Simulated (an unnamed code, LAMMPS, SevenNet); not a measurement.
Equilibrium lattice constant a of fluorite CaF2: levels of theory against measurement

Reference value: 5.466 Å (measured, temperature not stated, no zero-point or thermal correction; as tabulated in Råsander and Moram (2015), arXiv:1505.02379).

Task: What do ionic model grimes-caf2, SevenNet-0, PBE, PBE-D3(BJ), r²SCAN-D4, B3LYP (VWN-RPA form), Hartree–Fock give, and how far is each from the reference?

Result: 
```
level (code)                                  value (Å)  difference (%)
--------------------------------------------  ---------  --------------
ionic model grimes-caf2 (rigid ions, LAMMPS)      5.492           +0.48
SevenNet-0                                        5.519           +0.97
PBE (unnamed code)                                      5.511           +0.82
PBE-D3(BJ) (unnamed code)                               5.469           +0.05
r²SCAN-D4 (unnamed code)                                5.429           -0.68
B3LYP (VWN-RPA form) (unnamed code)                     5.498           +0.59
Hartree–Fock (unnamed code)                             5.517           +0.93
```

The reference's temperature isn't stated, so close values are not ranked against it.

The measured value isn't corrected to a static lattice, so vibrations enter the comparison. A static lattice is as a rule a little smaller than the measured one.  Cutoffs and k meshes differ between the levels. The unnamed code's density-functional and Hartree–Fock values are scalar-relativistic unless marked +SOC, with PAW data made under PBE.

Empirical potentials (ionic model grimes-caf2) are fitted to chosen data: where that held the value shown, agreement is built in, and what lay outside the fit can be far off. Machine-learned potentials (SevenNet-0) are trained on DFT data: a solid inside that data is no test of them.

Differences are worked out from the printed values.

The unnamed code is a first-principles code.
